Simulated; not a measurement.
# AlH₄+ (triplet): correlated methods under varied settings at scale of all distances = 1.319

Aim: run AlH₄+ (triplet) at one geometry under a spread of methods and options, and see what each costs and gives.

Method: the settings change from run to run; program: unnamed code, Gaussian basis.

13 further runs of the same task are left out: 12 that didn't finish, 1 set aside as unsound or not needed.

### 1 The geometry

The geometry derives from a PBE0/def2-TZVP stationary point (not a proven minimum). All distances are scaled together.

5 atoms, charge 1, spin multiplicity 3.

Atoms are counted from 1 here; the program's logs count them from 0.

No contacts short enough for the rule that draws bonds.

### 2 MRCISD+Q(relaxed)(2,3)/6-31G

in.yaml

```yaml
crystal:
  periodic: [false, false, false]
  atoms:
    - {symbol: Al, position_ang: [0.000000, 0.000000, 0.000000]}
    - {symbol: H, position_ang: [0.819336, 1.860356, 0.825583]}
    - {symbol: H, position_ang: [-0.824313, -1.856382, 0.829565]}
    - {symbol: H, position_ang: [-0.830832, 1.851244, -0.834530]}
    - {symbol: H, position_ang: [0.835809, -1.855218, -0.820618]}
basis:
  gaussian: {orbitals: 6-31G}
total_charge: 1
magnetization: {spin_polarized: false, initial_magnetization: 2}
correlation: {method: fic_mrcisd_q_relaxed, electrons: all, active_space: {window: {electrons: 2, orbitals: 3}}}
```

Launch:

```
$ dft run in.yaml --threads 1 --pin off --events-out ev --progress --plain --max-ram 2393MiB
```

The program printed:

```text
Functional definition: HF
  name "HF"
  cite "Fock, Z. Phys. 61, 126 (1930) doi:10.1007/BF01340294"
  parent pbe
  exchange = exact_x
  correlation = 0
268 factors; integrals over basis functions are off by at most 1.1e-4 eV
mean field evaluation 1: about -6628.2378 eV, gradient 5.5e0 eV
mean field evaluation 2: about -6628.2397 eV, gradient 5.5e0 eV
mean field evaluation 4: about -6628.5825 eV, gradient 2.1e-1 eV
mean field evaluation 8: about -6628.5822 eV, gradient 5.9e-4 eV
mean field evaluation 16: about -6628.8147 eV, gradient 5.8e-1 eV
mean field evaluation 32: about -6628.8458 eV, gradient 2.5e-4 eV
mean field -6628.84580703 eV, -243.6055902153 hartree, gradient 2.0e-6 eV, S^2 2.000000; 3 other end points of the search recorded, 0 dependent functions left out
reference -6628.58222684 eV, -243.5959038220 hartree; 9, 7 occupied and 12, 14 virtual orbitals, 268 factors
state -6628.84580703 eV, -243.6055902153 hartree
contracted CI cycle   1: correlation -0.00000000 eV, -0.0000000000 hartree, residual 8.37e0 eV
contracted CI cycle   2: correlation -2.18339129 eV, -0.0802381498 hartree, residual 3.29e0 eV
contracted CI cycle   3: correlation -2.52974393 eV, -0.0929663746 hartree, residual 1.31e0 eV
contracted CI cycle   4: correlation -2.59162598 eV, -0.0952404981 hartree, residual 6.29e-1 eV
contracted CI cycle   5: correlation -2.61091583 eV, -0.0959493870 hartree, residual 3.99e-1 eV
contracted CI cycle   6: correlation -2.61563445 eV, -0.0961227931 hartree, residual 1.62e-1 eV
contracted CI cycle   7: correlation -2.61638175 eV, -0.0961502559 hartree, residual 5.84e-2 eV
contracted CI cycle   8: correlation -2.61654556 eV, -0.0961562757 hartree, residual 3.79e-2 eV
contracted CI cycle   9: correlation -2.61660531 eV, -0.0961584714 hartree, residual 2.52e-2 eV
contracted CI cycle  10: correlation -2.61662899 eV, -0.0961593419 hartree, residual 1.32e-2 eV
contracted CI cycle  11: correlation -2.61663582 eV, -0.0961595928 hartree, residual 6.22e-3 eV
contracted CI cycle  12: correlation -2.61663679 eV, -0.0961596283 hartree, residual 2.45e-3 eV
contracted CI cycle  13: correlation -2.61663694 eV, -0.0961596341 hartree, residual 9.20e-4 eV
contracted CI cycle  14: correlation -2.61663697 eV, -0.0961596351 hartree, residual 4.20e-4 eV
state -6628.84580703 eV, -243.6055902153 hartree; corrected -6632.09202178 eV, -243.7248864068 hartree
WARN: 1 active orbitals are nearly empty or full. The corrections depend on them more than the energy does, and are more stable in an active space without them
Total energy: -6632.09202178 eV, -243.7248864068 hartree
```

It took 0.57 s on 1 thread of Arm Neoverse V2, shared host.

From the report: 9 determinants; active occupations 1.00, 1.00, 0.00. The report marks this result as in doubt.

### 3 CCSD(T) on ROHF/6-31++G**

Changes to in.yaml since step 2:

```diff
@@ -9,5 +9,6 @@
 basis:
-  gaussian: {orbitals: 6-31G}
+  gaussian: {orbitals: "6-31++G**"}
 total_charge: 1
 magnetization: {spin_polarized: false, initial_magnetization: 2}
-correlation: {method: fic_mrcisd_q_relaxed, electrons: all, active_space: {window: {electrons: 2, orbitals: 3}}}
+correlation: {method: ccsd_t, electrons: valence}
+output: {forces: true}
```

Same command.

The program printed:

```text
Functional definition: HF
  name "HF"
  cite "Fock, Z. Phys. 61, 126 (1930) doi:10.1007/BF01340294"
  parent pbe
  exchange = exact_x
  correlation = 0
403 factors; integrals over basis functions are off by at most 9.1e-4 eV
mean field evaluation 1: about -6628.6297 eV, gradient 6.3e0 eV
mean field evaluation 2: about -6628.6332 eV, gradient 6.3e0 eV
mean field evaluation 4: about -6629.1160 eV, gradient 3.0e-1 eV
mean field evaluation 8: about -6629.1168 eV, gradient 5.5e-5 eV
mean field evaluation 16: about -6629.1168 eV, gradient 1.8e-6 eV
mean field evaluation 32: about -6629.3196 eV, gradient 2.0e-2 eV
mean field evaluation 64: about -6625.8827 eV, gradient 5.4e-3 eV
mean field evaluation 96: about -6626.9131 eV, gradient 1.9e0 eV
mean field evaluation 128: about -6617.9557 eV, gradient 8.5e-2 eV
mean field evaluation 160: about -6627.1441 eV, gradient 5.8e-2 eV
mean field -6629.31963657 eV, -243.6230031298 hartree, gradient 9.5e-7 eV, S^2 2.000000; 7 other end points of the search recorded, 0 dependent functions left out
mean field evaluation 192: about -6628.7918 eV, gradient 6.4e0 eV
determinant -6629.31963657 eV, -243.6230031298 hartree, with singles and doubles -6632.43072251 eV, -243.7373334294 hartree
determinant -6629.11682711 eV, -243.6155500195 hartree, with singles and doubles -6632.54409454 eV, -243.7414997744 hartree
determinant -6627.14416513 eV, -243.5430560288 hartree, with singles and doubles -6631.01155905 eV, -243.6851801340 hartree
determinant -6627.13365311 eV, -243.5426697193 hartree, with singles and doubles -6630.64685720 eV, -243.6717775882 hartree
determinant -6625.88272602 eV, -243.4966989966 hartree, with singles and doubles -6630.95511422 eV, -243.6831058249 hartree
determinant -6629.31963657 eV, -243.6230031298 hartree, with singles and doubles -6632.42998272 eV, -243.7373062426 hartree
determinant -6629.11682711 eV, -243.6155500195 hartree, with singles and doubles -6632.45373914 eV, -243.7381792749 hartree
5 core orbitals not correlated: weight in the atoms' cores, before any rotation towards them, 1.000 or more for the frozen orbitals, at most 0.000 for the correlated occupied ones
reference -6629.11682711 eV, -243.6155500195 hartree; 4, 2 occupied and 38, 40 virtual orbitals, 403 factors
second order -1.97763712 eV of doubles, -0.30081647 eV of singles
cycle   1  -3.33691169 eV  change    3.5e-7 eV  update   2.9e-6
cycle   2  -3.33691105 eV  change    6.3e-7 eV  update   2.3e-6
cycle   3  -3.33691099 eV  change    6.4e-8 eV  update   1.4e-6
cycle   4  -3.33691131 eV  change   -3.2e-7 eV  update   1.0e-6
cycle   5  -3.33691178 eV  change   -4.7e-7 eV  update   5.1e-7
perturbative correction -0.13316762 eV, -0.0048938197 hartree
the calculation of the forces begins
Total energy: -6632.58690651 eV, -243.7430730853 hartree
Atom 0 at     0.000000     0.000000     0.000000 Å, force    -0.000000     0.000000    -0.000002 eV/Å
Atom 1 at     0.819336     1.860356     0.825583 Å, force    -0.431234    -1.280348    -0.434734 eV/Å
Atom 2 at    -0.824313    -1.856382     0.829565 Å, force     0.433859     1.278252    -0.438276 eV/Å
Atom 3 at    -0.830832     1.851244    -0.834530 Å, force     0.439151    -1.275543     0.440896 eV/Å
Atom 4 at     0.835809    -1.855218    -0.820618 Å, force    -0.441775     1.277639     0.432116 eV/Å
Dipole moment:    -0.000000     0.000000     0.000000 e Å
```

It took 3.5 s on 1 thread of Arm Neoverse V2, shared host.

From the report: correlation -3.4701 eV; T1 0.047; largest double amplitude 0.19.

### 4 MRCISD+Q(4,3)/STO-3G

Changes to in.yaml since step 3:

```diff
@@ -9,6 +9,6 @@
 basis:
-  gaussian: {orbitals: "6-31++G**"}
+  gaussian: {orbitals: STO-3G}
 total_charge: 1
 magnetization: {spin_polarized: false, initial_magnetization: 2}
-correlation: {method: ccsd_t, electrons: valence}
-output: {forces: true}
+hamiltonian: {pseudopotentials: {relativity: none}}
+correlation: {method: fic_mrcisd_q, electrons: valence, active_space: {window: {electrons: 4, orbitals: 3}}}
```

Same command.

The program printed:

```text
Functional definition: HF
  name "HF"
  cite "Fock, Z. Phys. 61, 126 (1930) doi:10.1007/BF01340294"
  parent pbe
  exchange = exact_x
  correlation = 0
139 factors; integrals over basis functions are off by at most 5.6e-5 eV
mean field evaluation 1: about -6547.1101 eV, gradient 1.0e1 eV
mean field evaluation 2: about -6547.1204 eV, gradient 1.0e1 eV
mean field evaluation 4: about -6547.7649 eV, gradient 9.4e-1 eV
mean field evaluation 8: about -6547.7720 eV, gradient 9.7e-3 eV
mean field evaluation 16: about -6547.7712 eV, gradient 7.8e-7 eV
mean field evaluation 32: about -6548.5751 eV, gradient 3.5e-2 eV
mean field -6548.57515879 eV, -240.6556983020 hartree, gradient 6.9e-7 eV, S^2 2.000000; 3 other end points of the search recorded, 0 dependent functions left out
reference -6547.77115594 eV, -240.6261517422 hartree; 9, 7 occupied and 4, 6 virtual orbitals, 139 factors
state -6548.57515879 eV, -240.6556983020 hartree
contracted CI cycle   1: correlation 0.00000000 eV, 0.0000000000 hartree, residual 7.39e0 eV
contracted CI cycle   2: correlation -3.13671973 eV, -0.1152723240 hartree, residual 2.65e0 eV
contracted CI cycle   3: correlation -3.53776474 eV, -0.1300104563 hartree, residual 1.37e0 eV
contracted CI cycle   4: correlation -3.69045508 eV, -0.1356217229 hartree, residual 9.53e-1 eV
contracted CI cycle   5: correlation -3.74365740 eV, -0.1375768719 hartree, residual 3.56e-1 eV
contracted CI cycle   6: correlation -3.75083350 eV, -0.1378405886 hartree, residual 1.59e-1 eV
contracted CI cycle   7: correlation -3.75295431 eV, -0.1379185271 hartree, residual 8.67e-2 eV
contracted CI cycle   8: correlation -3.75341404 eV, -0.1379354218 hartree, residual 3.50e-2 eV
contracted CI cycle   9: correlation -3.75348050 eV, -0.1379378640 hartree, residual 1.19e-2 eV
contracted CI cycle  10: correlation -3.75348760 eV, -0.1379381250 hartree, residual 4.32e-3 eV
contracted CI cycle  11: correlation -3.75348860 eV, -0.1379381619 hartree, residual 1.52e-3 eV
contracted CI cycle  12: correlation -3.75348872 eV, -0.1379381663 hartree, residual 5.57e-4 eV
contracted CI cycle  13: correlation -3.75348874 eV, -0.1379381669 hartree, residual 2.15e-4 eV
contracted CI cycle  14: correlation -3.75348874 eV, -0.1379381670 hartree, residual 1.17e-4 eV
contracted CI cycle  15: correlation -3.75348874 eV, -0.1379381671 hartree, residual 5.31e-5 eV
contracted CI cycle  16: correlation -3.75348874 eV, -0.1379381671 hartree, residual 1.82e-5 eV
state -6548.57515879 eV, -240.6556983020 hartree; corrected -6553.93078776 eV, -240.8525140363 hartree
WARN: 1 active orbitals are nearly empty or full. The corrections depend on them more than the energy does, and are more stable in an active space without them
Total energy: -6553.93078776 eV, -240.8525140363 hartree
```

It took 0.18 s on 1 thread of Arm Neoverse V2, shared host.

From the report: 9 determinants; active occupations 2.00, 1.00, 1.00. The report marks this result as in doubt.

### 5 CASSCF(8,6)/cc-pVDZ

Changes to in.yaml since step 4:

```diff
@@ -9,6 +9,6 @@
 basis:
-  gaussian: {orbitals: STO-3G}
+  gaussian: {orbitals: cc-pVDZ}
 total_charge: 1
 magnetization: {spin_polarized: false, initial_magnetization: 2}
-hamiltonian: {pseudopotentials: {relativity: none}}
-correlation: {method: fic_mrcisd_q, electrons: valence, active_space: {window: {electrons: 4, orbitals: 3}}}
+correlation: {active_space: {window: {electrons: 8, orbitals: 6}}}
+output: {forces: true}
```

Launched as before.

The program printed:

```text
Functional definition: HF
  name "HF"
  cite "Fock, Z. Phys. 61, 126 (1930) doi:10.1007/BF01340294"
  parent pbe
  exchange = exact_x
  correlation = 0
352 factors; integrals over basis functions are off by at most 1.0e-3 eV
mean field evaluation 1: about -6629.2071 eV, gradient 6.2e0 eV
mean field evaluation 2: about -6629.2082 eV, gradient 6.2e0 eV
mean field evaluation 4: about -6629.6371 eV, gradient 2.9e-1 eV
mean field evaluation 8: about -6629.6380 eV, gradient 4.9e-4 eV
mean field evaluation 16: about -6629.8081 eV, gradient 5.6e-1 eV
mean field evaluation 32: about -6629.8504 eV, gradient 4.8e-5 eV
mean field -6629.85041790 eV, -243.6425089837 hartree, gradient 1.3e-6 eV, S^2 2.000000; 3 other end points of the search recorded, 0 dependent functions left out
reference -6629.85041790 eV, -243.6425089837 hartree; 9, 7 occupied and 29, 31 virtual orbitals, 352 factors
state -6631.16462866 eV, -243.6908053385 hartree
the calculation of the forces begins
Total energy: -6631.16462866 eV, -243.6908053385 hartree
Atom 0 at     0.000000     0.000000     0.000000 Å, force     0.000000    -0.000001     0.000000 eV/Å
Atom 1 at     0.819336     1.860356     0.825583 Å, force    -0.340321    -1.081171    -0.343210 eV/Å
Atom 2 at    -0.824313    -1.856382     0.829565 Å, force     0.342395     1.079516    -0.346345 eV/Å
Atom 3 at    -0.830832     1.851244    -0.834530 Å, force     0.347007    -1.077375     0.348413 eV/Å
Atom 4 at     0.835809    -1.855218    -0.820618 Å, force    -0.349080     1.079032     0.341142 eV/Å
Dipole moment:     0.000000     0.000000    -0.000000 e Å
```

Wall time 1.3 s (1 thread of Arm Neoverse V2, shared host).

From the report: 225 determinants; active occupations 2.00, 1.98, 1.77, 1.00, 1.00, 0.25.

### 6 NEVPT2(6,7)/cc-pVDZ

Changes to in.yaml since step 5:

```diff
@@ -12,3 +12,2 @@
 magnetization: {spin_polarized: false, initial_magnetization: 2}
-correlation: {active_space: {window: {electrons: 8, orbitals: 6}}}
-output: {forces: true}
+correlation: {method: sc_nevpt2, electrons: outside_noble_gas, active_space: {window: {electrons: 6, orbitals: 7}, states: [{multiplicity: 3, weights: [1, 1]}]}}
```

Same command.

The program printed:

```text
Functional definition: HF
  name "HF"
  cite "Fock, Z. Phys. 61, 126 (1930) doi:10.1007/BF01340294"
  parent pbe
  exchange = exact_x
  correlation = 0
707 factors; integrals over basis functions are off by at most 1.8e-7 eV
mean field evaluation 1: about -6629.2072 eV, gradient 6.2e0 eV
mean field evaluation 2: about -6629.2082 eV, gradient 6.2e0 eV
mean field evaluation 4: about -6629.6371 eV, gradient 2.9e-1 eV
mean field evaluation 8: about -6629.6380 eV, gradient 5.0e-4 eV
mean field evaluation 16: about -6629.8259 eV, gradient 5.1e-1 eV
mean field evaluation 32: about -6629.2072 eV, gradient 6.2e0 eV
mean field -6629.85042306 eV, -243.6425091736 hartree, gradient 1.5e-6 eV, S^2 2.000000; 3 other end points of the search recorded, 0 dependent functions left out
reference -6629.63800362 eV, -243.6347029031 hartree; 9, 7 occupied and 29, 31 virtual orbitals, 707 factors
state -6632.30813568 eV, -243.7328284462 hartree
state -6631.10129912 eV, -243.6884780208 hartree
state -6632.30813568 eV, -243.7328284462 hartree; corrected -6632.97918563 eV, -243.7574890772 hartree
state -6631.10129912 eV, -243.6884780208 hartree; corrected -6631.66461496 eV, -243.7091794961 hartree
Total energy: -6632.32190030 eV, -243.7333342866 hartree
```

Wall time 7 s (1 thread of Arm Neoverse V2, shared host).

From the report: 617 determinants; active occupations (of the averaged states) 1.90, 1.48, 1.18, 0.90, 0.43, 0.06, 0.05.

### 7 CCSD(T)/cc-pVDZ

in.yaml

```yaml
crystal:
  periodic: [false, false, false]
  atoms:
    - {symbol: Al, position_ang: [0.000000, 0.000000, 0.000000]}
    - {symbol: H, position_ang: [0.819336, 1.860356, 0.825583]}
    - {symbol: H, position_ang: [-0.824313, -1.856382, 0.829565]}
    - {symbol: H, position_ang: [-0.830832, 1.851244, -0.834530]}
    - {symbol: H, position_ang: [0.835809, -1.855218, -0.820618]}
basis:
  gaussian: {orbitals: cc-pVDZ, fitting: {mean_field: def2-universal-jkfit}}
total_charge: 1
magnetization: {spin_polarized: true, initial_magnetization: 2}
hamiltonian: {xc: {name: PBE0}}
correlation: {method: ccsd_t, electrons: valence}
accuracy: high
scf: {omitted_lower_state_checks: [cluster_reference]}
```

Launched as before.

The program printed:

```text
Functional definition: PBE0
  name "PBE0"
  cite "Adamo & Barone, J. Chem. Phys. 110, 6158 (1999) doi:10.1063/1.478522"
  cite "Perdew, Burke & Ernzerhof, Phys. Rev. Lett. 77, 3865 (1996) doi:10.1103/PhysRevLett.77.3865"
  parent pbe
  parameter a = 0.25
  parameter kappa = 0.804
  parameter beta = 0.06672455060314922
  exchange = (1 - a)*pbe_x(kappa = kappa, mu = beta*pi^2/3) + a*exact_x
  correlation = pbe_c(beta = beta)
these checks for a lower state are left out or cut short: cluster_reference
200 factors; integrals over basis functions are off by at most 5.2e-1 eV
mean field evaluation 1: about -6642.2605 eV, gradient 3.4e0 eV
mean field evaluation 2: about -6642.2605 eV, gradient 3.4e0 eV
mean field evaluation 4: about -6642.4791 eV, gradient 7.6e-1 eV
mean field evaluation 8: about -6642.4964 eV, gradient 3.6e-3 eV
mean field evaluation 16: about -6642.4964 eV, gradient 1.7e-7 eV
mean field -6642.49639559 eV, -244.1072400921 hartree, gradient 7.4e-8 eV, S^2 2.071207; 2 other end points of the search recorded, 0 dependent functions left out
5 core orbitals not correlated: weight in the atoms' cores, before any rotation towards them, 1.000 or more for the frozen orbitals, at most 0.000 for the correlated occupied ones
reference -6630.12902941 eV, -243.6527477680 hartree; 4, 2 occupied and 29, 31 virtual orbitals, 200 factors
second order -1.89509119 eV of doubles, -0.20441215 eV of singles
cycle   1  -2.52256114 eV  change   -4.2e-1 eV  update   8.1e-2
cycle   2  -2.83658342 eV  change   -3.1e-1 eV  update   5.2e-2
cycle   3  -2.94189839 eV  change   -1.1e-1 eV  update   3.0e-2
cycle   4  -2.99718457 eV  change   -5.5e-2 eV  update   1.5e-2
cycle   5  -3.00686485 eV  change   -9.7e-3 eV  update   6.1e-3
cycle   6  -3.01006302 eV  change   -3.2e-3 eV  update   2.8e-3
cycle   7  -3.01214077 eV  change   -2.1e-3 eV  update   1.4e-3
cycle   8  -3.01223464 eV  change   -9.4e-5 eV  update   6.2e-4
cycle   9  -3.01233710 eV  change   -1.0e-4 eV  update   2.3e-4
cycle  10  -3.01226623 eV  change    7.1e-5 eV  update   9.3e-5
cycle  11  -3.01226747 eV  change   -1.2e-6 eV  update   3.6e-5
cycle  12  -3.01225869 eV  change    8.8e-6 eV  update   1.2e-5
cycle  13  -3.01226123 eV  change   -2.5e-6 eV  update   5.0e-6
cycle  14  -3.01226089 eV  change    3.4e-7 eV  update   2.0e-6
cycle  15  -3.01226137 eV  change   -4.8e-7 eV  update   7.0e-7
cycle  16  -3.01226152 eV  change   -1.5e-7 eV  update   2.0e-7
cycle  17  -3.01226167 eV  change   -1.5e-7 eV  update   7.9e-8
cycle  18  -3.01226164 eV  change    2.7e-8 eV  update   4.5e-8
cycle  19  -3.01226161 eV  change    3.2e-8 eV  update   6.7e-8
cycle  20  -3.01226161 eV  change   -2.7e-9 eV  update   3.6e-8
cycle  21  -3.01226162 eV  change   -7.8e-9 eV  update   1.8e-8
cycle  22  -3.01226163 eV  change   -7.4e-9 eV  update   9.3e-9
cycle  23  -3.01226164 eV  change   -6.7e-9 eV  update   5.3e-9
cycle  24  -3.01226164 eV  change   -4.7e-9 eV  update   3.3e-9
cycle  25  -3.01226164 eV  change   -1.8e-9 eV  update   1.8e-9
cycle  26  -3.01226164 eV  change    1.2e-9 eV  update  9.0e-10
cycle  27  -3.01226164 eV  change   9.8e-10 eV  update  4.6e-10
cycle  28  -3.01226164 eV  change   3.0e-10 eV  update  1.9e-10
perturbative correction -0.12351572 eV, -0.0045391191 hartree
Total energy: -6633.26480677 eV, -243.7679854606 hartree
Checks for a lower state left out: cluster_reference
```

It took 2.3 s on 1 thread of Arm Neoverse V2, shared host.

From the report: ⟨S²⟩ of the determinant 2.071 (pure triplet: 2.00); correlation -3.1358 eV; T1 0.020; largest double amplitude 0.18. The orbitals are Kohn-Sham ones, so correlation energy and T1 don't compare with those on Hartree-Fock orbitals.

### 8 MP2 on ROHF/cc-pVDZ

in.yaml

```yaml
crystal:
  periodic: [false, false, false]
  atoms:
    - {symbol: Al, position_ang: [0.000000, 0.000000, 0.000000]}
    - {symbol: H, position_ang: [0.819336, 1.860356, 0.825583]}
    - {symbol: H, position_ang: [-0.824313, -1.856382, 0.829565]}
    - {symbol: H, position_ang: [-0.830832, 1.851244, -0.834530]}
    - {symbol: H, position_ang: [0.835809, -1.855218, -0.820618]}
basis:
  gaussian: {orbitals: cc-pVDZ, point_charges: [{charge: -1.00, position_ang: [4.194, 0.660, 0.479]}]}
total_charge: 1
magnetization: {spin_polarized: false, initial_magnetization: 2}
hamiltonian: {pseudopotentials: {relativity: scalar}}
correlation: {method: mp2, electrons: outside_noble_gas}
```

Launched as before.

The program printed:

```text
Functional definition: HF
  name "HF"
  cite "Fock, Z. Phys. 61, 126 (1930) doi:10.1007/BF01340294"
  parent pbe
  exchange = exact_x
  correlation = 0
352 factors; integrals over basis functions are off by at most 7.4e-4 eV
mean field evaluation 1: about -6643.3381 eV, gradient 6.5e0 eV
mean field evaluation 2: about -6643.3392 eV, gradient 6.5e0 eV
mean field evaluation 4: about -6643.8804 eV, gradient 1.4e0 eV
mean field evaluation 8: about -6643.7287 eV, gradient 1.5e0 eV
mean field evaluation 16: about -6644.2717 eV, gradient 2.9e-6 eV
mean field -6644.27172342 eV, -244.1724821866 hartree, gradient 2.9e-6 eV, S^2 2.000000; 0 other end points of the search recorded, 0 dependent functions left out
mean field evaluation 32: about -6645.0009 eV, gradient 1.0e-1 eV
unrestricted determinant -6645.00158908 eV, -244.1993042549 hartree, S^2 2.7519
5 core orbitals not correlated: weight in the atoms' cores, before any rotation towards them, 1.000 or more for the frozen orbitals, at most 0.000 for the correlated occupied ones
reference -6644.27172342 eV, -244.1724821866 hartree; 4, 2 occupied and 29, 31 virtual orbitals, 352 factors
second order -1.84975076 eV of doubles, -0.09338062 eV of singles
Total energy: -6646.21485480 eV, -244.2438909478 hartree
Relativity: scalar
```

It took 0.36 s on 1 thread of Arm Neoverse V2, shared host.

[end of part 1 of 2]
